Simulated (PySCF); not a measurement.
These are PBE-D3(BJ)/def2-TZVP // PBE-D3(BJ)/def2-SVP run with PySCF values and carry that method's errors.

```python
import json, numpy as np
from pyscf import gto, dft
from fastk import lowrank_exchange
atoms = """
O      0.494830    -0.000003    -0.000002
H     -0.494830     0.000003     0.000002
"""
def scf(charge, spin, dm0=None):
    mol = gto.M(atom=atoms, basis='def2-tzvp', ecp={}, charge=charge, spin=spin, verbose=4, max_memory=5040)
    mf = dft.KS(mol, xc='pbe').density_fit(auxbasis="def2-universal-jkfit")
    mf.disp = 'd3bj'
    mf.grids.level = 3
    mf.conv_tol = 1e-8
    mf.max_cycle = 60
    mf.kernel(dm0)
    if not mf.converged:
        mf = mf.newton().run(mf.mo_coeff, mf.mo_occ).undo_soscf()
    return mf
mf = scf(0, 1)
lowrank_exchange(mf)  # same exchange matrices as the stock routine, built faster for response steps
mo, _, stable, _ = mf.stability(return_status=True)
if not stable:
    mf.kernel(mf.make_rdm1(mo, mf.mo_occ))
e, occ = np.ravel(mf.mo_energy), np.ravel(mf.mo_occ)
ev = 27.211386245988
occupied, empty = np.sort(e[occ > 0]) * ev, np.sort(e[occ == 0]) * ev
print("highest occupied levels (eV):", np.round(occupied[-6:], 3))
print("lowest empty levels (eV):", np.round(empty[:6], 3))
res = dict(converged=bool(mf.converged), energy=mf.e_tot, dispersion=float(mf.get_dispersion()) if mf.do_disp() else 0.0, nlc=bool(mf.do_nlc()), nao=mf.mol.nao, cycles=mf.cycles,
           occupied=occupied[-8:].tolist(), empty=empty[:8].tolist(), dipole=mf.dip_moment().tolist(), s2=float(mf.spin_square()[0]),
           mulliken=mf.mulliken_pop(verbose=3)[1].tolist(), meta_lowdin=mf.mulliken_meta(verbose=3)[1].tolist())
res["spin_pop"] = mf.mulliken_spin_pop(verbose=3)[1].tolist()
json.dump(res, open("result.json", "w"))
```

Output (fastk is a local helper that only speeds up exchange builds; the second block of atomic charges is the meta-Löwdin one):

```
nuclear repulsion = 4.27764857349758
number of shells = 15
number of NR pGTOs = 54
number of NR cGTOs = 37
basis = def2-tzvp
ecp = {}

******** <class 'pyscf.df.df_jk.DFUKS'> ********
method = DFUKS
initial guess = minao
damping factor = 0
level_shift factor = 0
DIIS = <class 'pyscf.scf.diis.CDIIS'>
diis_start_cycle = 1
diis_space = 8
diis_damp = 0
SCF conv_tol = 1e-08
SCF conv_tol_grad = None
SCF max_cycles = 60
direct_scf = False
number electrons alpha = 5  beta = 4
XC library pyscf.dft.libxc version 7.1.2
    S. Lehtola, C. Steigemann, M. J. T. Oliveira, and M. A. L. Marques,  SoftwareX 7, 1–5 (2018)
XC functionals = pbe
    J. P. Perdew, K. Burke, and M. Ernzerhof,  Phys. Rev. Lett. 77, 3865 (1996)
    J. P. Perdew, K. Burke, and M. Ernzerhof,  Phys. Rev. Lett. 78, 1396 (1997)
    J. P. Perdew, K. Burke, and M. Ernzerhof,  Phys. Rev. Lett. 77, 3865 (1996)
    J. P. Perdew, K. Burke, and M. Ernzerhof,  Phys. Rev. Lett. 78, 1396 (1997)
radial grids:
    Treutler-Ahlrichs [JCP 102, 346 (1995); DOI:10.1063/1.469408] (M4) radial grids

becke partition: Becke, JCP 88, 2547 (1988); DOI:10.1063/1.454033
grids dens level: 3
symmetrized grids: False
small_rho_cutoff = 0
tot grids = 23896
Calc dispersion correction with DFTD3.
Parameters: xc=pbe, version=d3bj, atm=False
init E= -75.6148017588226
  alpha nocc = 5  HOMO = -0.362425567595849  LUMO = 0.00231203347902209

WARN: beta  nocc = 4  HOMO -0.362425567595859 >= LUMO -0.362425567595849

WARN: HOMO -0.362425567595849 >= LUMO -0.362425567595849

cycle= 1 E= -75.6514754547085  delta_E= -0.0367  |g|= 0.276  |ddm|= 0.641
  alpha nocc = 5  HOMO = -0.193568870153442  LUMO = 0.0222069829849545
  beta  nocc = 4  HOMO = -0.171635315146823  LUMO = -0.150063785403169
  HOMO = -0.171635315147  LUMO = -0.150063785403  gap/eV = 0.58699
cycle= 2 E= -75.6089724832138  delta_E= 0.0425  |g|= 0.439  |ddm|= 0.448
  alpha nocc = 5  HOMO = -0.290427046277195  LUMO = 0.00676853767868835
  beta  nocc = 4  HOMO = -0.267663544381376  LUMO = -0.23956123448382
  HOMO = -0.267663544381  LUMO = -0.239561234484  gap/eV = 0.76470
cycle= 3 E= -75.6818129928534  delta_E= -0.0728  |g|= 0.0205  |ddm|= 0.28
  alpha nocc = 5  HOMO = -0.284678691847212  LUMO = 0.00986868734803181
  beta  nocc = 4  HOMO = -0.262022333939354  LUMO = -0.22893166321704
  HOMO = -0.262022333939  LUMO = -0.228931663217  gap/eV = 0.90044
cycle= 4 E= -75.6819492970882  delta_E= -0.000136  |g|= 0.00603  |ddm|= 0.0126
  alpha nocc = 5  HOMO = -0.285493027575633  LUMO = 0.00860085636880825
  beta  nocc = 4  HOMO = -0.262688178344801  LUMO = -0.228922989889151
  HOMO = -0.262688178345  LUMO = -0.228922989889  gap/eV = 0.91880
cycle= 5 E= -75.6819642658407  delta_E= -1.5e-05  |g|= 0.000582  |ddm|= 0.00456
  alpha nocc = 5  HOMO = -0.285409744601438  LUMO = 0.00863169659569962
  beta  nocc = 4  HOMO = -0.262506310680844  LUMO = -0.228761701147524
  HOMO = -0.262506310681  LUMO = -0.228761701148  gap/eV = 0.91824
cycle= 6 E= -75.6819645016317  delta_E= -2.36e-07  |g|= 0.000105  |ddm|= 0.000551
  alpha nocc = 5  HOMO = -0.285432376883129  LUMO = 0.008619862510308
  beta  nocc = 4  HOMO = -0.262497820340145  LUMO = -0.228753626213272
  HOMO = -0.26249782034  LUMO = -0.228753626213  gap/eV = 0.91823
cycle= 7 E= -75.6819645145469  delta_E= -1.29e-08  |g|= 1.11e-05  |ddm|= 0.000175
  alpha nocc = 5  HOMO = -0.28543242432869  LUMO = 0.00861516862732259
  beta  nocc = 4  HOMO = -0.262497503614239  LUMO = -0.228753599928585
  HOMO = -0.262497503614  LUMO = -0.228753599929  gap/eV = 0.91822
cycle= 8 E= -75.681964514692  delta_E= -1.45e-10  |g|= 4.63e-06  |ddm|= 2.32e-05
  alpha nocc = 5  HOMO = -0.285432823611231  LUMO = 0.00861526851401351
  beta  nocc = 4  HOMO = -0.262498182119949  LUMO = -0.228754155876522
  HOMO = -0.26249818212  LUMO = -0.228754155877  gap/eV = 0.91822
Extra cycle  E= -75.6819645147375  delta_E= -4.55e-11  |g|= 4.76e-06  |ddm|= 1.65e-05
converged SCF energy = -75.6819645147375  <S^2> = 0.75206552  2S+1 = 2.0020645
uhf_internal: lowest eigs of H = [4.63589421e-05 2.92603386e-01 5.01310515e-01]
<class 'pyscf.df.df_jk.DFUKS'> wavefunction is stable in the internal stability analysis
highest occupied levels (eV): [-23.574 -11.47  -10.85   -9.781  -7.767  -7.143]
lowest empty levels (eV): [-6.225  0.025  0.234  8.879  9.129  9.731]
Calc dispersion correction with DFTD3.
Parameters: xc=pbe, version=d3bj, atm=False
Dipole moment(X, Y, Z, Debye): -1.73043,  0.00001,  0.00001
 ** Mulliken atomic charges   ( Nelec_alpha | Nelec_beta ) **
charge of  0O =     -0.31032  (     4.66654      3.64378 )
charge of  1H =      0.31032  (     0.33346      0.35622 )
 ** Mulliken pop alpha/beta on meta-lowdin orthogonal AOs **
 ** Mulliken atomic charges   ( Nelec_alpha | Nelec_beta ) **
charge of  0O =     -0.34307  (     4.68355      3.65952 )
charge of  1H =      0.34307  (     0.31645      0.34048 )
 ** Mulliken Spin Density (per atom)  **
spin density of  0 O =      1.02276
spin density of  1 H =     -0.02276
```

Cost: around 5 core-seconds (rough).
